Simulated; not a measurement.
# AlSiH (triplet): one geometry, many settings at a displaced geometry (v1)

What do other methods and options give for AlSiH (triplet) at this geometry, and how long do they take?

Program: an electronic-structure code, Gaussian basis. Level of theory: the settings change from run to run. These are calculated values, not measurements.

25 further runs of the same task are left out: 4 for a known fault of the program, 6 that didn't finish, 15 set aside as unsound or not needed. Runs told in other sessions of the task aren't counted.

**1. The geometry**

The geometry is a PBE0/def2-TZVP stationary point (not a proven minimum) with its atoms shifted at random (size 0.040 Å).

3 atoms, charge 0, spin multiplicity 3.

Atoms are counted from 1 here; the program's logs count them from 0.

Bond lengths: Si1–Al2 2.345 Å, Al2–H3 1.643 Å. Angles: Si1–Al2–H3 177.0°.

**2. CASCI(4,7)/6-31G***

in.yaml reads:

```yaml
crystal:
  periodic: [false, false, false]
  atoms:
    - {symbol: Si, position_ang: [-0.015433, -0.009008, 2.110240]}
    - {symbol: Al, position_ang: [-0.016266, -0.025151, -0.234380]}
    - {symbol: H, position_ang: [0.031698, 0.034159, -1.875860]}
basis:
  gaussian: {orbitals: "6-31G*"}
magnetization: {spin_polarized: false, initial_magnetization: 2}
correlation: {active_space: {window: {electrons: 4, orbitals: 7}, fixed_orbitals: true}}
output: {forces: true}
```

The run is started by

```bash
dft run in.yaml --threads 1 --pin off --events-out ev --progress --plain --max-ram 2393MiB
```

The log of the run:

```text
Functional definition: HF
  name "HF"
  cite "Fock, Z. Phys. 61, 126 (1930) doi:10.1007/BF01340294"
  parent pbe
  exchange = exact_x
  correlation = 0
362 factors; integrals over basis functions are off by at most 1.2e-3 eV
mean field evaluation 1: about -14457.2658 eV, gradient 7.0e0 eV
mean field evaluation 2: about -14457.2807 eV, gradient 7.0e0 eV
mean field evaluation 4: about -14457.6927 eV, gradient 6.5e-1 eV
mean field evaluation 8: about -14457.6965 eV, gradient 2.2e-1 eV
mean field -14457.69728720 eV, -531.3105755253 hartree, gradient 5.9e-6 eV, S^2 2.000000; 0 other end points of the search recorded, 0 dependent functions left out
reference -14457.69728720 eV, -531.3105755253 hartree; 15, 13 occupied and 25, 27 virtual orbitals, 362 factors
state -14458.02415005 eV, -531.3225875138 hartree
the calculation of the forces begins
Total energy: -14458.02415005 eV, -531.3225875138 hartree
Atom 0 at    -0.015433    -0.009008     2.110240 Å, force    -0.002372    -0.000381     0.482025 eV/Å
Atom 1 at    -0.016266    -0.025151    -0.234380 Å, force     0.022707     0.026318    -1.053652 eV/Å
Atom 2 at     0.031698     0.034159    -1.875860 Å, force    -0.020335    -0.025937     0.571627 eV/Å
Dipole moment:    -0.003032    -0.007044    -0.413614 e Å
```

Run time: 0.48 s. Hardware: 1 thread of Arm Neoverse V1, shared host.

From the report: 220 determinants; active occupations 1.97, 0.99, 0.99, 0.02, 0.02, 0.02, 0.00.

**3. BCCD(T) on UHF/cc-pVDZ**

in.yaml reads:

```yaml
crystal:
  periodic: [false, false, false]
  atoms:
    - {symbol: Si, position_ang: [-0.015433, -0.009008, 2.110240]}
    - {symbol: Al, position_ang: [-0.016266, -0.025151, -0.234380]}
    - {symbol: H, position_ang: [0.031698, 0.034159, -1.875860]}
basis:
  gaussian: {orbitals: cc-pVDZ}
magnetization: {spin_polarized: true, initial_magnetization: 2}
correlation: {method: bccd_t, electrons: outside_noble_gas}
```

Launched as before.

The log of the run (excerpt; [...] marks lines left out):

```text
Functional definition: HF
  name "HF"
  cite "Fock, Z. Phys. 61, 126 (1930) doi:10.1007/BF01340294"
  parent pbe
[...]
409 factors; integrals over basis functions are off by at most 9.4e-4 eV
[...]
mean field -14458.79826242 eV, -531.3510356185 hartree, gradient 2.8e-6 eV, S^2 2.026837; 2 other end points of the search recorded, 0 dependent functions left out
determinant -14458.79826242 eV, -531.3510356185 hartree, with singles and doubles -14462.79819034 eV, -531.4980302582 hartree
determinant -14457.20211085 eV, -531.2923781303 hartree, with singles and doubles -14461.11290777 eV, -531.4360972660 hartree
determinant -14457.19763931 eV, -531.2922138040 hartree, with singles and doubles -14461.04673429 eV, -531.4336654355 hartree
10 core orbitals not correlated: weight in the atoms' cores, before any rotation towards them, 1.000 or more for the frozen orbitals, at most 0.000 for the correlated occupied ones
reference -14458.79826242 eV, -531.3510356185 hartree; 5, 3 occupied and 26, 28 virtual orbitals, 409 factors
second order -3.13345657 eV of doubles, -0.00000000 eV of singles
cycle   1  -3.99361053 eV  change    6.3e-3 eV  update   1.2e-2
[...]
cycle  11  -3.99111606 eV  change   -6.0e-7 eV  update   8.7e-6
perturbative correction -0.17827244 eV, -0.0065513915 hartree
Total energy: -14462.96765092 eV, -531.5042578199 hartree
```

Wall time 1.5 s (1 thread of Arm Neoverse V1, shared host).

From the report: ⟨S²⟩ of the determinant 2.027 (pure triplet: 2.00); correlation -4.1694 eV; largest double amplitude 0.07.

**4. BCCD on ROHF/6-31G***

in.yaml reads:

```yaml
crystal:
  periodic: [false, false, false]
  atoms:
    - {symbol: Si, position_ang: [-0.015433, -0.009008, 2.110240]}
    - {symbol: Al, position_ang: [-0.016266, -0.025151, -0.234380]}
    - {symbol: H, position_ang: [0.031698, 0.034159, -1.875860]}
basis:
  gaussian: {orbitals: "6-31G*"}
magnetization: {spin_polarized: false, initial_magnetization: 2}
correlation: {method: bccd, electrons: valence}
accuracy: high
```

Launched as before.

The log of the run (excerpt; [...] marks lines left out):

```text
Functional definition: HF
  name "HF"
  cite "Fock, Z. Phys. 61, 126 (1930) doi:10.1007/BF01340294"
  parent pbe
[...]
685 factors; integrals over basis functions are off by at most 3.3e-9 eV
[...]
mean field -14457.69731520 eV, -531.3105765543 hartree, gradient 2.1e-8 eV, S^2 2.000000; 3 other end points of the search recorded, 0 dependent functions left out
determinant -14457.69731520 eV, -531.3105765543 hartree, with singles and doubles -14461.36383103 eV, -531.4453185261 hartree
determinant -14455.85333229 eV, -531.2428114324 hartree, with singles and doubles -14459.74923305 eV, -531.3859831447 hartree
determinant -14455.85312899 eV, -531.2428039613 hartree, with singles and doubles -14459.74907763 eV, -531.3859774331 hartree
determinant -14455.33916059 eV, -531.2239159710 hartree, with singles and doubles -14458.82884857 eV, -531.3521596389 hartree
10 core orbitals not correlated: weight in the atoms' cores, before any rotation towards them, 1.000 or more for the frozen orbitals, at most 0.000 for the correlated occupied ones
reference -14457.69731520 eV, -531.3105765543 hartree; 5, 3 occupied and 25, 27 virtual orbitals, 685 factors
second order -2.85137327 eV of doubles, -0.04736527 eV of singles
cycle   1  -3.65993001 eV  change    6.6e-3 eV  update   1.3e-2
[...]
cycle  27  -3.65595287 eV  change  -1.3e-10 eV  update  5.1e-10
Total energy: -14461.35326807 eV, -531.4449303444 hartree
```

It took 2.5 s on 1 thread of Arm Neoverse V1, shared host.

From the report: correlation -3.6560 eV; largest double amplitude 0.07.

**5. HF (UHF)/def2-SVPD**

in.yaml reads:

```yaml
crystal:
  periodic: [false, false, false]
  atoms:
    - {symbol: Si, position_ang: [-0.015433, -0.009008, 2.110240]}
    - {symbol: Al, position_ang: [-0.016266, -0.025151, -0.234380]}
    - {symbol: H, position_ang: [0.031698, 0.034159, -1.875860]}
basis:
  gaussian: {orbitals: def2-SVPD}
magnetization: {spin_polarized: true, initial_magnetization: 2}
hamiltonian: {xc: hf}
accuracy: high
scf: {lower_state_search: light}
output: {orbitals: {seedname: orbitals}}
```

Same command.

The log of the run:

```text
Functional definition: HF
  name "HF"
  cite "Fock, Z. Phys. 61, 126 (1930) doi:10.1007/BF01340294"
  parent pbe
  exchange = exact_x
  correlation = 0
909 factors; integrals over basis functions are off by at most 3.7e-9 eV
mean field evaluation 1: about -14453.4771 eV, gradient 6.0e0 eV
mean field evaluation 2: about -14453.5021 eV, gradient 6.0e0 eV
mean field evaluation 4: about -14454.1037 eV, gradient 8.8e-1 eV
mean field evaluation 8: about -14454.1312 eV, gradient 1.4e-1 eV
mean field evaluation 16: about -14454.1331 eV, gradient 2.8e-8 eV
mean field evaluation 32: about -14449.4509 eV, gradient 7.3e0 eV
mean field evaluation 64: about -14434.5572 eV, gradient 2.0e1 eV
mean field -14454.13314799 eV, -531.1795958252 hartree, gradient 3.6e-8 eV, S^2 2.036788; 0 other end points of the search recorded, 0 dependent functions left out
reference -14454.13314799 eV, -531.1795958252 hartree; 15, 13 occupied and 41, 43 virtual orbitals, 909 factors
Total energy: -14454.13314799 eV, -531.1795958252 hartree
```

Wall time 1.3 s (1 thread of Arm Neoverse V1, shared host).

From the report: ⟨S²⟩ of the determinant 2.037 (pure triplet: 2.00).

**6. CASSCF(2,10)/cc-pVDZ**

in.yaml reads:

```yaml
crystal:
  periodic: [false, false, false]
  atoms:
    - {symbol: Si, position_ang: [-0.015433, -0.009008, 2.110240]}
    - {symbol: Al, position_ang: [-0.016266, -0.025151, -0.234380]}
    - {symbol: H, position_ang: [0.031698, 0.034159, -1.875860]}
basis:
  gaussian: {orbitals: cc-pVDZ}
magnetization: {spin_polarized: false, initial_magnetization: 2}
correlation: {active_space: {window: {electrons: 2, orbitals: 10}, states: [{multiplicity: 3, weights: [1, 1, 1]}]}}
output: {forces: true}
```

Same command.

The log of the run (excerpt; [...] marks lines left out):

```text
Functional definition: HF
  name "HF"
  cite "Fock, Z. Phys. 61, 126 (1930) doi:10.1007/BF01340294"
  parent pbe
[...]
748 factors; integrals over basis functions are off by at most 1.6e-7 eV
[...]
mean field -14458.69617131 eV, -531.3472838396 hartree, gradient 2.7e-6 eV, S^2 2.000000; 0 other end points of the search recorded, 0 dependent functions left out
reference -14458.69617131 eV, -531.3472838396 hartree; 15, 13 occupied and 26, 28 virtual orbitals, 748 factors
state -14458.82764835 eV, -531.3521155314 hartree
state -14456.20277722 eV, -531.2556532966 hartree
state -14456.19961992 eV, -531.2555372680 hartree
[...]
Total energy: -14457.07668183 eV, -531.2877686987 hartree
Atom 0 at    -0.015433    -0.009008     2.110240 Å, force     0.076126     0.122611     1.866298 eV/Å
Atom 1 at    -0.016266    -0.025151    -0.234380 Å, force    -0.159848    -0.249630    -2.689936 eV/Å
Atom 2 at     0.031698     0.034159    -1.875860 Å, force     0.083722     0.127019     0.823638 eV/Å
Dipole moment:     0.026317     0.038203    -0.011717 e Å
```

Wall time 4.9 s (1 thread of Arm Neoverse V1, shared host).

From the report: 100 determinants; active occupations (of the averaged states) 0.71, 0.61, 0.40, 0.28, 0.00, 0.00, 0.00, 0.00, 0.00, 0.00.

**7. CASSCF(4,3)/cc-pVDZ**

in.yaml reads:

```yaml
crystal:
  periodic: [false, false, false]
  atoms:
    - {symbol: Si, position_ang: [-0.015433, -0.009008, 2.110240]}
    - {symbol: Al, position_ang: [-0.016266, -0.025151, -0.234380]}
    - {symbol: H, position_ang: [0.031698, 0.034159, -1.875860]}
basis:
  gaussian: {orbitals: cc-pVDZ, point_charges: [{charge: -0.50, position_ang: [4.779, 0.904, -0.823]}]}
magnetization: {spin_polarized: false, initial_magnetization: 2}
correlation: {active_space: {window: {electrons: 4, orbitals: 3}}}
```

The command is unchanged.

The log of the run:

```text
Functional definition: HF
  name "HF"
  cite "Fock, Z. Phys. 61, 126 (1930) doi:10.1007/BF01340294"
  parent pbe
  exchange = exact_x
  correlation = 0
409 factors; integrals over basis functions are off by at most 9.4e-4 eV
mean field evaluation 1: about -14458.3287 eV, gradient 7.1e0 eV
mean field evaluation 2: about -14458.3310 eV, gradient 7.2e0 eV
mean field evaluation 4: about -14458.7816 eV, gradient 7.5e-1 eV
mean field evaluation 8: about -14458.7887 eV, gradient 2.4e-3 eV
mean field -14458.78865404 eV, -531.3506825170 hartree, gradient 3.4e-6 eV, S^2 2.000000; 0 other end points of the search recorded, 0 dependent functions left out
reference -14458.78865404 eV, -531.3506825170 hartree; 15, 13 occupied and 26, 28 virtual orbitals, 409 factors
state -14458.78865404 eV, -531.3506825170 hartree
Total energy: -14458.78865404 eV, -531.3506825170 hartree
```

Run time: 0.57 s. Hardware: 1 thread of Arm Neoverse V1, shared host.

From the report: 9 determinants; active occupations 2.00, 1.00, 1.00. With so small a space the active step adds no correlation: the energy is the mean field's.

**8. CCSD(T) on UHF/cc-pVDZ**

in.yaml reads:

```yaml
crystal:
  periodic: [false, false, false]
  atoms:
    - {symbol: Si, position_ang: [-0.015433, -0.009008, 2.110240]}
    - {symbol: Al, position_ang: [-0.016266, -0.025151, -0.234380]}
    - {symbol: H, position_ang: [0.031698, 0.034159, -1.875860]}
basis:
  gaussian: {orbitals: cc-pVDZ, point_charges: [{charge: 1.00, position_ang: [4.182, 0.638, -0.318]}]}
magnetization: {spin_polarized: true, initial_magnetization: 2}
correlation: {method: ccsd_t, electrons: outside_noble_gas}
scf: {lower_state_search: light}
```

The command is unchanged.

The log of the run (excerpt; [...] marks lines left out):

```text
Functional definition: HF
  name "HF"
  cite "Fock, Z. Phys. 61, 126 (1930) doi:10.1007/BF01340294"
  parent pbe
[...]
409 factors; integrals over basis functions are off by at most 9.4e-4 eV
[...]
mean field -14458.78704081 eV, -531.3506232318 hartree, gradient 2.0e-6 eV, S^2 2.040062; 7 other end points of the search recorded, 0 dependent functions left out
determinant -14458.78704081 eV, -531.3506232318 hartree, with singles and doubles -14462.81929733 eV, -531.4988059260 hartree
determinant -14457.51542983 eV, -531.3038923903 hartree, with singles and doubles -14461.34353939 eV, -531.4445728219 hartree
determinant -14457.13256360 eV, -531.2898223160 hartree, with singles and doubles -14461.04880156 eV, -531.4337414065 hartree
determinant -14456.83592431 eV, -531.2789210232 hartree, with singles and doubles -14460.62201718 eV, -531.4180573697 hartree
10 core orbitals not correlated: weight in the atoms' cores, before any rotation towards them, 1.000 or more for the frozen orbitals, at most 0.000 for the correlated occupied ones
reference -14458.78704081 eV, -531.3506232318 hartree; 5, 3 occupied and 26, 28 virtual orbitals, 409 factors
second order -3.14407016 eV of doubles, -0.00000000 eV of singles
cycle   1  -4.03246369 eV  change   -2.1e-4 eV  update   1.5e-3
[...]
cycle   9  -4.03298732 eV  change   -1.3e-6 eV  update   9.5e-6
perturbative correction -0.17642169 eV, -0.0064833775 hartree
Total energy: -14462.99644982 eV, -531.5053161597 hartree
```

It took 1.8 s on 1 thread of Arm Neoverse V1, shared host.

From the report: ⟨S²⟩ of the determinant 2.040 (pure triplet: 2.00); correlation -4.2094 eV; T1 0.031; largest double amplitude 0.07.

**9. CCSDT(Q)/B on UHF/cc-pVDZ**

in.yaml reads:

```yaml
crystal:
  periodic: [false, false, false]
  atoms:
    - {symbol: Si, position_ang: [-0.015433, -0.009008, 2.110240]}
    - {symbol: Al, position_ang: [-0.016266, -0.025151, -0.234380]}
    - {symbol: H, position_ang: [0.031698, 0.034159, -1.875860]}
basis:
  gaussian: {orbitals: cc-pVDZ}
magnetization: {spin_polarized: true, initial_magnetization: 2}
correlation: {method: ccsdt_q_b, electrons: outside_noble_gas, diis_vectors: 12}
```

Launched as before.

The log of the run (excerpt; [...] marks lines left out):

```text
Functional definition: HF
  name "HF"
  cite "Fock, Z. Phys. 61, 126 (1930) doi:10.1007/BF01340294"
  parent pbe
[...]
748 factors; integrals over basis functions are off by at most 1.6e-7 eV
[...]
mean field -14458.79829328 eV, -531.3510367527 hartree, gradient 2.9e-6 eV, S^2 2.026838; 2 other end points of the search recorded, 0 dependent functions left out
determinant -14458.79829328 eV, -531.3510367527 hartree, with singles and doubles -14462.79822417 eV, -531.4980315014 hartree
determinant -14457.20213760 eV, -531.2923791132 hartree, with singles and doubles -14461.11293059 eV, -531.4360981049 hartree
determinant -14457.19766603 eV, -531.2922147860 hartree, with singles and doubles -14461.04675589 eV, -531.4336662292 hartree
10 core orbitals not correlated: weight in the atoms' cores, before any rotation towards them, 1.000 or more for the frozen orbitals, at most 0.000 for the correlated occupied ones
reference -14458.79829328 eV, -531.3510367527 hartree; 5, 3 occupied and 26, 28 virtual orbitals, 748 factors
second order -3.13347422 eV of doubles, -0.00000000 eV of singles
cycle   1  -3.71958428 eV  change   -5.9e-1 eV  update   9.0e-2
[...]
cycle  20  -4.21559494 eV  change   -3.2e-7 eV  update   5.0e-7
perturbative correction -0.01217945 eV, -0.0004475866 hartree
Total energy: -14463.02606767 eV, -531.5064045958 hartree
```

It took 11 s on 1 thread of Arm Neoverse V1, shared host.

From the report: ⟨S²⟩ of the determinant 2.027 (pure triplet: 2.00); correlation -4.2278 eV; T1 0.030; largest double amplitude 0.08.

**10. HF (UHF)/6-31G**

Edit in.yaml of step 9 so:

```diff
@@ -7,4 +7,5 @@
 basis:
-  gaussian: {orbitals: cc-pVDZ}
+  gaussian: {orbitals: 6-31G}
 magnetization: {spin_polarized: true, initial_magnetization: 2}
-correlation: {method: ccsdt_q_b, electrons: outside_noble_gas, diis_vectors: 12}
+hamiltonian: {xc: hf}
+output: {forces: true, orbitals: {seedname: orbitals}}
```

Same command.

The log of the run (excerpt; [...] marks lines left out):

```text
Functional definition: HF
  name "HF"
  cite "Fock, Z. Phys. 61, 126 (1930) doi:10.1007/BF01340294"
  parent pbe
[...]
310 factors; integrals over basis functions are off by at most 1.4e-4 eV
[...]
mean field -14457.04077425 eV, -531.2864491195 hartree, gradient 2.1e-5 eV, S^2 2.007434; 0 other end points of the search recorded, 0 dependent functions left out
[...]
reference -14457.04077425 eV, -531.2864491195 hartree; 15, 13 occupied and 13, 15 virtual orbitals, 310 factors
Total energy: -14457.04077425 eV, -531.2864491195 hartree
Atom 0 at    -0.015433    -0.009008     2.110240 Å, force    -0.008028    -0.006159     0.866457 eV/Å
Atom 1 at    -0.016266    -0.025151    -0.234380 Å, force     0.033429     0.040164    -1.328293 eV/Å
Atom 2 at     0.031698     0.034159    -1.875860 Å, force    -0.025401    -0.034005     0.461836 eV/Å
Dipole moment:    -0.004818    -0.011063    -0.636808 e Å
```

Run time: 0.36 s. Hardware: 1 thread of Arm Neoverse V1, shared host.

From the report: ⟨S²⟩ of the determinant 2.007 (pure triplet: 2.00).

**11. The runs in one table**

Where basis and cores are those of an earlier UCCSDT(Q)/cc-pVDZ run (-14463.0269 eV), and the records show the same count of frozen orbitals and kind of state, the miss against it is given; a blank cell means that this couldn't be shown.

```csv
level,correlated,functions,energy (eV),from UCCSDT(Q) (meV),time
"CASCI(4,7)/6-31G*",,40,-14458.0242,,0.48 s
BCCD(T) on UHF/cc-pVDZ,outside noble gas,41,-14462.9677,59.3,1.5 s
BCCD on ROHF/6-31G*,valence,40,-14461.3533,,2.5 s
HF (UHF)/def2-SVPD,,56,-14454.1331,,1.3 s
"CASSCF(2,10)/cc-pVDZ (mean of several states)",,41,-14457.0767,,4.9 s
"CASSCF(4,3)/cc-pVDZ (beside a point charge)",,41,-14458.7887,,0.57 s
CCSD(T) on UHF/cc-pVDZ (beside a point charge),outside noble gas,41,-14462.9964,,1.8 s
CCSDT(Q)/B on UHF/cc-pVDZ,outside noble gas,41,-14463.0261,0.9,11 s
HF (UHF)/6-31G,,28,-14457.0408,,0.36 s
```

**12. What came out**

| quantity | value |
| --- | --- |
| runs | 9 |
| quickest | HF (UHF)/6-31G, 0.36 s |
| slowest | CCSDT(Q)/B on UHF/cc-pVDZ, 11 s |

**Reading.** Total energies in different bases, with other cores or another treatment of relativity can't be set against each other. CCSDT(Q)/B on UHF/cc-pVDZ took 29 times as long as HF (UHF)/6-31G; the jobs differ in more than the method. Among the correlated runs with a miss given, it spans +1 to +59 meV.
